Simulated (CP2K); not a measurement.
# C2H7N (dimethylamine): AM1

Aim: the energy change on altering one bond length of C2H7N (dimethylamine) at AM1, from 2 runs. 

Program for the calculation: CP2K 2026.2.

6 further runs of the same task are left out: 3 that didn't finish, 3 set aside as unsound or not needed.

**The experiment to reproduce.**

From NIST CCCBDB, for the gas: dipole moment 1.03 D.

The results are compared with them further down.

## 1. Starting point

C2H7N: 10 atoms, total charge 0, spin state singlet. As SMILES, `CNC`. Geometry: relaxed at PBE0-D4/def2-TZVP.

Bond lengths: C1–N2 1.445 Å, N2–C3 1.445 Å, C1–H4 1.092 Å, C1–H5 1.094 Å, C1–H6 1.104 Å, N2–H7 1.011 Å, C3–H8 1.094 Å, C3–H9 1.092 Å, C3–H10 1.104 Å. Some angles: C1–N2–C3 112.8°, C1–N2–H7 109.8°, C3–N2–H7 109.8°, N2–C1–H4 110.0°, N2–C1–H5 109.4°, N2–C1–H6 114.0°, N2–C3–H8 109.4°, N2–C3–H9 110.0°, N2–C3–H10 114.0°, H4–C1–H5 107.5°.

## 2. The energy at AM1

gas.inp reads:

```
&GLOBAL
   PROJECT gas
   RUN_TYPE ENERGY
   PRINT_LEVEL MEDIUM
&END GLOBAL

&FORCE_EVAL
   METHOD QUICKSTEP
   &DFT
      CHARGE 0
      MULTIPLICITY 1
      &QS
         METHOD AM1
         EPS_DEFAULT 1.0E-10
         &SE
            &COULOMB
               CUTOFF [angstrom] 50
               RC_RANGE [angstrom] 0
            &END COULOMB
            &EXCHANGE
               CUTOFF [angstrom] 50
               RC_RANGE [angstrom] 0
            &END EXCHANGE
         &END SE
      &END QS
      &POISSON
         PERIODIC NONE
         POISSON_SOLVER ANALYTIC
      &END POISSON
      &SCF
         SCF_GUESS ATOMIC
         EPS_SCF 1.0E-07
         MAX_SCF 30
         &OT ON
            MINIMIZER DIIS
            PRECONDITIONER FULL_SINGLE_INVERSE
         &END OT
         &OUTER_SCF
            EPS_SCF 1.0E-07
            MAX_SCF 10
         &END OUTER_SCF
      &END SCF
      &PRINT
         &MOMENTS
            PERIODIC F
            REFERENCE COM
            MAX_MOMENT 1
         &END MOMENTS
         &MO_CUBES
            NLUMO 5
            NHOMO -1
            WRITE_CUBE F
         &END MO_CUBES
         &HIRSHFELD OFF
         &END HIRSHFELD
      &END PRINT
   &END DFT
   &SUBSYS
      &CELL
         ABC [angstrom] 13.5 12.6 13.1
         PERIODIC NONE
      &END CELL
      &COORD
         UNIT bohr
         C     -1.6189284     0.7696855    -1.4150269
         N     -0.8690850    -0.3295682     0.9684846
         C      1.7873030    -0.9522330     1.0554120
         H     -3.6105107     1.3048559    -1.3492645
         H     -1.3997201    -0.6326803    -2.9186820
         H     -0.5072025     2.4473843    -1.9632365
         H     -1.3022103     0.8634159     2.3973066
         H      2.1888698    -2.4468174    -0.3157732
         H      2.2816553    -1.6737304     2.9243512
         H      3.0494510     0.6494989     0.6164287
      &END COORD
      &TOPOLOGY
         &CENTER_COORDINATES
         &END CENTER_COORDINATES
      &END TOPOLOGY
   &END SUBSYS
&END FORCE_EVAL
```

Launch:

```bash
$ OMP_NUM_THREADS=1 cp2k.psmp gas.inp > gas.out
```

What it wrote:

```text
CP2K| version string:                                       CP2K version 2026.2
[...]
 GLOBAL| Method name                                                        CP2K
[...]
 GLOBAL| Run type                                                         ENERGY
[...]
                             - Atoms:                                         10
[...]
                             - Spherical basis functions:                     19
[...]
 Number of electrons:                                                         20
[...]
     1 OT DIIS     0.80E-01    0.0     0.36279244       -16.2275039956 -1.62E+01
[...]
    26 OT DIIS     0.80E-01    0.0     0.00000008       -20.5615742557 -3.52E-13
  *** SCF run converged in    26 steps ***
  Core-core repulsion energy [eV]:                           1164.66360103105490
  Core Hamiltonian energy [eV]:                              -863.48810361223207
  Two-electron integral energy [eV]:                        -1721.36877437391649
  Electronic energy [eV]:                                   -1724.17249079919043
  Total energy [eV]:                                         -559.50888976813553
  Atomic reference energy [eV]:                               559.35094042399805
  Heat of formation [kcal/mol]:                                -3.64239869408619
[...]
 SE_DIPOLE| Moment [Debye]         -0.69053063      -1.12215430       0.16990025
 SE_DIPOLE| Derivative [a.u.]       0.00000000       0.00000000       0.00000000
 *** WARNING in qs_scf_post_se.F:140 :: Printing of MO cube files not ***
 *** implemented for Semi-Empirical method.                           ***
 ENERGY| Total FORCE_EVAL ( QS ) energy [hartree]            -20.561574255743988
[...]
```

Wall time 0.65 s (1 thread of Arm Neoverse V1, shared host).

## 3. The distorted shape, same level

molecule.inp reads:

```
&FORCE_EVAL
  METHOD QS
  &DFT
    &QS
      METHOD AM1
      EPS_DEFAULT 1.0E-10
      &SE
        &COULOMB
          CUTOFF [angstrom] 50
          RC_RANGE [angstrom] 0
        &END
        &EXCHANGE
          CUTOFF [angstrom] 50
          RC_RANGE [angstrom] 0
        &END
      &END
    &END
    &POISSON
      PERIODIC NONE
      POISSON_SOLVER ANALYTIC
    &END
    &SCF
      SCF_GUESS ATOMIC
      EPS_SCF 1.0E-07
      MAX_SCF 30
      &OT
        MINIMIZER DIIS
        PRECONDITIONER FULL_SINGLE_INVERSE
      &END
      &OUTER_SCF
        EPS_SCF 1.0E-07
        MAX_SCF 10
      &END
    &END
    &PRINT
      &MOMENTS
        PERIODIC F
        REFERENCE COM
        MAX_MOMENT 1
      &END
      &MO_CUBES
        NLUMO 5
        NHOMO -1
        WRITE_CUBE F
      &END
      &HIRSHFELD OFF
      &END
    &END
  &END
  &SUBSYS
    &CELL
      ABC 13.9 12.6 13.1
      PERIODIC NONE
    &END
    &COORD
      UNIT bohr
      C     -2.2500345    -0.0312221    -1.1955239
      N     -1.5001912    -1.1304757     1.1879877
      C      1.1561968    -1.7531405     1.2749151
      H     -4.2416169     0.5039484    -1.1297614
      H     -2.0308263    -1.4335878    -2.6991790
      H     -1.1383087     1.6464768    -1.7437334
      H     -1.9333164     0.0625084     2.6168096
      H      1.5577636    -3.2477249    -0.0962702
      H      1.6505492    -2.4746379     3.1438542
      H      3.0494510     0.6494989     0.6164287
    &END
    &TOPOLOGY
      &CENTER_COORDINATES
      &END
    &END
  &END
&END
&GLOBAL
  PROJECT_NAME molecule
  RUN_TYPE ENERGY
  PRINT_LEVEL MEDIUM
&END
```

Launch:

```bash
$ OMP_NUM_THREADS=1 cp2k.psmp -i molecule.inp > molecule.out 2>&1
```

What it wrote:

```text
CP2K| version string:                                       CP2K version 2026.2
[...]
 GLOBAL| Method name                                                        CP2K
[...]
 GLOBAL| Run type                                                         ENERGY
[...]
                             - Atoms:                                         10
[...]
                             - Spherical basis functions:                     19
[...]
 Number of electrons:                                                         20
[...]
     1 OT DIIS     0.80E-01    0.0     0.36090067       -16.2740873088 -1.63E+01
[...]
    23 OT DIIS     0.80E-01    0.0     0.00000010       -20.4833313098 -3.55E-13
  *** SCF run converged in    23 steps ***
  Core-core repulsion energy [eV]:                           1143.99235234615230
  Core Hamiltonian energy [eV]:                              -858.66862063031363
  Two-electron integral energy [eV]:                        -1685.40704529448135
  Electronic energy [eV]:                                   -1701.37214327755441
  Total energy [eV]:                                         -557.37979093140211
  Atomic reference energy [eV]:                               559.35094042399805
  Heat of formation [kcal/mol]:                                45.45579075928410
[...]
 SE_DIPOLE| Moment [Debye]         -0.21268686      -0.83447331       0.12055008
 SE_DIPOLE| Derivative [a.u.]       0.00000000       0.00000000       0.00000000
 *** WARNING in qs_scf_post_se.F:140 :: Printing of MO cube files not ***
 *** implemented for Semi-Empirical method.                           ***
 ENERGY| Total FORCE_EVAL ( QS ) energy [hartree]            -20.483331309778549
[...]
```

It took 0.64 s on 1 thread of Arm Neoverse V1, shared host.

## 4. Results

Level: AM1.

| quantity | value |
| --- | --- |
| first shape: total energy | -20.56157 Eh |
| first shape: dipole moment | 1.33 D |
| first shape: heat of formation | -3.6 kcal/mol |
| distorted shape: total energy | -20.48333 Eh |
| distorted shape: dipole moment | 0.87 D |
| distorted shape: heat of formation | 45.5 kcal/mol |
| energy change with the C3–H10 bond stretched from 1.104 to 1.656 Å | 2.129 eV |

**Reading.** One bond (distorted shape) is far stretched, which a spin-restricted single reference describes badly. With the C3–H10 bond stretched from 1.104 to 1.656 Å the energy rises by 2.13 eV (49 kcal/mol). The first shape isn't relaxed at this level, so the change isn't measured from a minimum. A restricted reference can't describe the breaking bond well at this length. The measured dipole moment is 1.03 D (NIST CCCBDB); the computed value is 0.30 D (29 %) too high.
